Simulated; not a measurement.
# AlCl− (sextet): inputs that go wrong

2 inputs are run for AlCl− (sextet) as typed; the log has to tell whether the result can be used and what must change.

Program: an electronic-structure code, Gaussian basis. Level of theory: the settings change from run to run. These are calculated values, not measurements.

22 further runs of the same task are left out: 9 for a known fault of the program, 3 that didn't finish, 10 set aside as unsound or not needed.

### Step 1. The geometry

The geometry is a PBE0/def2-TZVPD stationary point (not a proven minimum) of the parent state, kept for this charge and spin.

2 atoms, charge -1, spin multiplicity 6.

Atoms are counted from 1 here; the program's logs count them from 0.

Bond lengths: Al1–Cl2 2.216 Å.

Coordinates:

```tsv
atom	x (Å)	y (Å)	z (Å)
Al1	0.0000	0.0000	0.0000
Cl2	0.0000	0.0000	2.2159
```

### Step 2. Input 1

in.yaml

```yaml
crystal:
  periodic: [false, false, false]
  atoms:
    - {symbol: Al, position_ang: [0.000000, 0.000000, 0.000000]}
    - {symbol: Cl, position_ang: [0.000000, 0.000000, 2.215900]}
basis:
  gaussian: {orbitals: "6-31G*"}
total_charge: -1
magnetization: {spin_polarized: false, initial_magnetization: 5}
hamiltonian: {xc: pbe}
correlation: {method: sc_nevpt2, electrons: outside_noble_gas, active_space: {window: {electrons: 7, orbitals: 7}}}
```

Launch:

```sh
> dft run in.yaml --threads 1 --pin off --events-out ev --progress --plain --max-ram 2393MiB
```

Output:

```text
Error: invalid value for `correlation.active_space`: it starts from restricted Hartree–Fock orbitals; set hamiltonian.xc: hf without magnetization.spin_polarized
```

It took 0.03 s on 1 thread of Arm Neoverse V2, shared host.

**Diagnosis.** The run was refused. An active space is asked on a functional's orbitals. To mend it, start from Hartree-Fock.

### Step 3. Input 2

in.yaml

```yaml
crystal:
  periodic: [false, false, false]
  atoms:
    - {symbol: Al, position_ang: [0.000000, 0.000000, 0.000000]}
    - {symbol: Cl, position_ang: [0.000000, 0.000000, 2.215900]}
basis:
  gaussian: {orbitals: def2-SVP}
total_charge: -1
magnetization: {spin_polarized: false, initial_magnetization: 5}
correlation: {method: fic_mrcisd_q, electrons: outside_noble_gas, active_space: {window: {electrons: 11, orbitals: 2}}}
scf: {lower_state_search: light}
```

Same command.

Output:

```text
Functional definition: HF
  name "HF"
  cite "Fock, Z. Phys. 61, 126 (1930) doi:10.1007/BF01340294"
  parent pbe
  exchange = exact_x
  correlation = 0
318 factors; integrals over basis functions are off by at most 1.1e-3 eV
mean field evaluation 1: about -19066.3885 eV, gradient 3.1e1 eV
mean field evaluation 2: about -19066.4037 eV, gradient 3.1e1 eV
mean field evaluation 4: about -19073.2011 eV, gradient 2.6e0 eV
mean field evaluation 8: about -19073.2728 eV, gradient 3.3e-4 eV
mean field evaluation 16: about -19073.2728 eV, gradient 2.7e-4 eV
mean field evaluation 32: about -19071.9146 eV, gradient 1.4e-1 eV
mean field -19073.27282934 eV, -700.9298481496 hartree, gradient 6.7e-6 eV, S^2 8.750000; 6 other end points of the search recorded, 0 dependent functions left out
reference -19073.27282934 eV, -700.9298481496 hartree; 18, 13 occupied and 18, 23 virtual orbitals, 318 factors
Error: 11 electrons in 2 orbitals form no window around the highest filled level of the reference
```

Run time: 0.27 s. Hardware: 1 thread of Arm Neoverse V2, shared host.

**Diagnosis.** The run stopped with an error. The active window can't be built from these electrons and orbitals. Fix: choose counts that fit the spin, the electrons and the basis.

### Step 4. Summary

```tsv
input	level	ended	cause	time
1	NEVPT2(7,7)/6-31G*	refused	an active space is asked on a functional's orbitals	0.03 s
2	MRCISD+Q(11,2)/def2-SVP	stopped by an error	the active window can't be built from these electrons and orbitals	0.27 s
```

1 refused, 1 stopped by an error.
